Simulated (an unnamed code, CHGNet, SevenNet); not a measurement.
# Rock-salt ScN, lattice parameter a

Reference value: 4.501 Å (measured, room temperature, not corrected to a static lattice, our sources range from 4.500 to 4.520; as tabulated in Ekuma et al. (2012), arXiv:1206.4277).

What do CHGNet 0.3.0, CHGNet-r²SCAN, SevenNet-l3i5, LDA, PBE, PBEsol, r²SCAN, HSE06, PBE0, Hartree–Fock give, and how far is each from the reference?


| level (code) | value (Å) | difference (%) |
|---|---|---|
| CHGNet 0.3.0 | 4.523 | +0.49 |
| CHGNet-r²SCAN | 4.513 | +0.27 |
| SevenNet-l3i5 | 4.511 | +0.22 |
| LDA (unnamed code) | 4.428 | -1.62 |
| PBE (unnamed code) | 4.511 | +0.22 |
| PBEsol (unnamed code) | 4.466 | -0.78 |
| r²SCAN (unnamed code) | 4.498 | -0.07 |
| HSE06 (unnamed code) | 4.489 | -0.27 |
| PBE0 (unnamed code) | 4.489 | -0.27 |
| Hartree–Fock (unnamed code) | 4.562 | +1.36 |

The reference is not for a static lattice or low temperature, so close values are not ranked against it. Off by more than 1.25 %, or 1.75 % on the side where a correction would as a rule narrow the miss (bounds picked here): Hartree–Fock (+1.36 %).

The measured value isn't corrected to a static lattice, so vibrations enter the comparison. A static lattice is as a rule a little smaller than the measured one.  LDA, PBE, PBEsol: the gap of the solid is closed in this run. Cutoffs and k meshes differ between the levels. The unnamed code's density-functional and Hartree–Fock values are scalar-relativistic unless marked +SOC, with PAW data made under PBE.

Machine-learned potentials (CHGNet 0.3.0, CHGNet-r²SCAN, SevenNet-l3i5) are trained on DFT data: a solid inside that data is no test of them.

Differences are worked out from the printed values.

The unnamed code is a quantum-chemistry and plane-wave program.
